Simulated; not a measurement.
**H2S2: single points with varied inputs**

How do the results and run time of H2S2 respond when the settings are drawn wide?

Program: an electronic-structure code, Gaussian basis. Level of theory: the settings change from run to run. These are calculated values, not measurements.

### 1 The molecule

The structure was relaxed beforehand with PBE0-D4 in a triple-zeta def2 set.

4 atoms, charge 0, spin multiplicity 1.

Atoms are counted from 1 here; the program's logs count them from 0.

Bond lengths: S1–S2 2.046 Å, S1–H3 1.346 Å, S2–H4 1.346 Å. Angles: S2–S1–H3 98.6°, S1–S2–H4 98.6°.

### 2 LC-wPBE/def2-SVP

Set apart from the defaults: a point charge of 0.50 e beside it, high accuracy.

Contents of in.yaml:

```yaml
crystal:
  periodic: [false, false, false]
  atoms:
    - {symbol: S, position_ang: [-0.445948, -0.492165, -0.908484]}
    - {symbol: S, position_ang: [-0.451996, 0.709820, 0.747223]}
    - {symbol: H, position_ang: [0.725423, -0.096128, -1.441473]}
    - {symbol: H, position_ang: [0.172521, -0.121518, 1.602733]}
basis:
  gaussian: {orbitals: def2-SVP, point_charges: [{charge: 0.50, position_ang: [3.437, -0.016, 0.469]}]}
hamiltonian: {xc: {name: LC-wPBE}}
accuracy: high
```

Launch:

```bash
dft run in.yaml --threads 4 --pin off --events-out ev --progress --plain --max-ram 3916MiB
```

The log of the run:

```text
Functional definition: LC-wPBE
  name "LC-wPBE"
  cite "Vydrov & Scuseria, J. Chem. Phys. 125, 234109 (2006) doi:10.1063/1.2409292"
  cite "Heyd & Scuseria, J. Chem. Phys. 120, 7274 (2004) doi:10.1063/1.1668634"
  cite "Ernzerhof & Perdew, J. Chem. Phys. 109, 3313 (1998) doi:10.1063/1.476928"
  cite "Perdew, Burke & Ernzerhof, Phys. Rev. Lett. 77, 3865 (1996) doi:10.1103/PhysRevLett.77.3865"
  parent pbe
  parameter omega = 0.4/bohr
  exchange = pbe_x_sr(omega) + exact_x_lr(omega)
  correlation = pbe_c
878 factors; integrals over basis functions are off by at most 3.4e-9 eV
292 factors; integrals over basis functions are off by at most 2.0e-9 eV
mean field evaluation 1: about -21689.5171 eV, gradient 1.1e1 eV
mean field evaluation 2: about -21689.9016 eV, gradient 3.4e0 eV
mean field evaluation 4: about -21689.9351 eV, gradient 1.4e-1 eV
mean field evaluation 8: about -21689.9457 eV, gradient 3.5e-3 eV
mean field evaluation 16: about -21689.9457 eV, gradient 5.6e-6 eV
mean field -21689.94567367 eV, -797.0908015342 hartree, gradient 2.7e-8 eV, S^2 0.000000; 0 other end points of the search recorded, 0 dependent functions left out
reference -21689.94567367 eV, -797.0908015342 hartree; 17, 17 occupied and 29, 29 virtual orbitals, 878 factors
Total energy: -21689.94567367 eV, -797.0908015342 hartree
```

Run time: 0.96 s. Hardware: 4 threads of Arm Neoverse V1, shared host.

### 3 wB97/cc-pVTZ

Options: finite nuclei.

Changes to in.yaml since step 2:

```diff
@@ -8,4 +8,3 @@
 basis:
-  gaussian: {orbitals: def2-SVP, point_charges: [{charge: 0.50, position_ang: [3.437, -0.016, 0.469]}]}
-hamiltonian: {xc: {name: LC-wPBE}}
-accuracy: high
+  gaussian: {orbitals: cc-pVTZ, nuclear_model: gaussian}
+hamiltonian: {xc: {name: wB97}}
```

Launched as before.

The log of the run, shortened:

```text
Functional definition: wB97
  name "wB97"
  cite "Chai & Head-Gordon, J. Chem. Phys. 128, 084106 (2008) doi:10.1063/1.2834918"
  cite "Becke, J. Chem. Phys. 107, 8554 (1997) doi:10.1063/1.475007"
[...]
  # The coefficients of nought are those of the uniform gas.
[...]
      + integral(e_c_pw_opposite_spin*poly(b97_u_opposite, 1, cos1, cos2, cos3, cos4))
656 factors; their error is unknown
178 factors; integrals over basis functions are off by at most 3.6e-5 eV
[...]
mean field -21703.91285147 eV, -797.6040858509 hartree, gradient 4.5e-5 eV, S^2 0.000000; 0 other end points of the search recorded, 0 dependent functions left out
reference -21703.91284418 eV, -797.6040855833 hartree; 17, 17 occupied and 79, 79 virtual orbitals, 656 factors
Total energy: -21703.91284418 eV, -797.6040855833 hartree
```

It took 1.6 s on 4 threads of Arm Neoverse V1, shared host.

### 4 wPBEh/cc-pVTZ

Options: density fitting with cc-pVTZ-jkfit.

Changes to in.yaml since step 3:

```diff
@@ -8,3 +8,4 @@
 basis:
-  gaussian: {orbitals: cc-pVTZ, nuclear_model: gaussian}
-hamiltonian: {xc: {name: wB97}}
+  gaussian: {orbitals: cc-pVTZ, fitting: {mean_field: cc-pVTZ-jkfit}}
+hamiltonian: {xc: {name: wPBEh}}
+scf: {omitted_lower_state_checks: [starts]}
```

Launched as before.

The log of the run, shortened:

```text
Functional definition: wPBEh
  name "wPBEh"
  cite "Heyd, Scuseria & Ernzerhof, J. Chem. Phys. 118, 8207 (2003) doi:10.1063/1.1564060"
  cite "Krukau, Vydrov, Izmaylov & Scuseria, J. Chem. Phys. 125, 224106 (2006) doi:10.1063/1.2404663"
  cite "Heyd & Scuseria, J. Chem. Phys. 120, 7274 (2004) doi:10.1063/1.1668634"
  cite "Ernzerhof & Perdew, J. Chem. Phys. 109, 3313 (1998) doi:10.1063/1.476928"
  cite "Perdew, Burke & Ernzerhof, Phys. Rev. Lett. 77, 3865 (1996) doi:10.1103/PhysRevLett.77.3865"
  parent pbe
[...]
302 factors; integrals over basis functions are off by at most 7.2e-1 eV
302 factors; integrals over basis functions are off by at most 1.8e-7 eV
[...]
mean field -21697.70055192 eV, -797.3757880534 hartree, gradient 4.3e-5 eV, S^2 0.000000; 0 other end points of the search recorded, 0 dependent functions left out
reference -21697.70057904 eV, -797.3757890499 hartree; 17, 17 occupied and 79, 79 virtual orbitals, 302 factors
Total energy: -21697.70057904 eV, -797.3757890499 hartree
Checks for a lower state left out: starts
```

It took 0.7 s on 4 threads of Arm Neoverse V1, shared host.

### 5 r2SCAN/def2-SVPD

This run has multiplicity 3, density fitting with cc-pVTZ-jkfit, a point charge of 2.00 e beside it, D3(BJ) with three-body dispersion, the search for lower states set to full.

Changes to in.yaml since step 4:

```diff
@@ -8,4 +8,6 @@
 basis:
-  gaussian: {orbitals: cc-pVTZ, fitting: {mean_field: cc-pVTZ-jkfit}}
-hamiltonian: {xc: {name: wPBEh}}
-scf: {omitted_lower_state_checks: [starts]}
+  gaussian: {orbitals: def2-SVPD, fitting: {mean_field: cc-pVTZ-jkfit}, point_charges: [{charge: 2.00, position_ang: [5.326, -0.867, -0.775]}]}
+magnetization: {spin_polarized: true, initial_magnetization: 2}
+hamiltonian: {xc: {name: r2SCAN}, dispersion: d3bjatm}
+scf: {lower_state_search: full}
+output: {forces: true}
```

The command is unchanged.

The log of the run, shortened:

```text
Functional definition: r2SCAN
  name "r2SCAN"
  cite "Furness, Kaplan, Ning, Perdew & Sun, J. Phys. Chem. Lett. 11, 8208 (2020) doi:10.1021/acs.jpclett.0c02405"
  cite "Furness, Kaplan, Ning, Perdew & Sun, J. Phys. Chem. Lett. 11, 9248 (2020) doi:10.1021/acs.jpclett.0c03077"
  parent r2scan
[...]
302 factors; integrals over basis functions are off by at most 3.6e-1 eV
[...]
mean field -21691.05551310 eV, -797.1315873809 hartree, gradient 1.3e-5 eV, S^2 2.008022; 18 other end points of the search recorded, 0 dependent functions left out
[...]
reference -21691.05554827 eV, -797.1315886734 hartree; 18, 16 occupied and 52, 54 virtual orbitals, 302 factors
Total energy: -21691.07332986 eV, -797.1322421349 hartree
Atom 0 at    -0.445948    -0.492165    -0.908484 Å, force    -0.308354    -3.236618    -5.815370 eV/Å
Atom 1 at    -0.451996     0.709820     0.747223 Å, force    -1.162308     3.672717     5.652234 eV/Å
Atom 2 at     0.725423    -0.096128    -1.441473 Å, force     0.660164    -0.602698     0.176377 eV/Å
Atom 3 at     0.172521    -0.121518     1.602733 Å, force     0.872722     0.198358     0.036675 eV/Å
Dipole moment:    -0.132716     0.108132     0.309423 e Å
```

It took 14 s on 4 threads of Arm Neoverse V1, shared host.

Largest force 6.840 eV/Å, dipole 1.70 D, ⟨S²⟩ 2.008.

### 6 All runs side by side

```
           level  charge  multiplicity               geometry  functions  energy (eV)    time
LC-wPBE/def2-SVP       0             1  relaxed, point charge         46   -21689.946  0.96 s
    wB97/cc-pVTZ       0             1                relaxed         96   -21703.913   1.6 s
   wPBEh/cc-pVTZ       0             1                relaxed         96   -21697.701   0.7 s
r2SCAN/def2-SVPD       0             3  relaxed, point charge         70   -21691.073    14 s
```

### 7 Results

```
                                         quantity                   value
                                             runs                       4
                                         quickest    wPBEh/cc-pVTZ, 0.7 s
                                          slowest  r2SCAN/def2-SVPD, 14 s
spread of total energies, same state and geometry                  6.2 eV
```

r2SCAN/def2-SVPD took 19 times as long as wPBEh/cc-pVTZ. The jobs differ in tasks and options as well as level. 
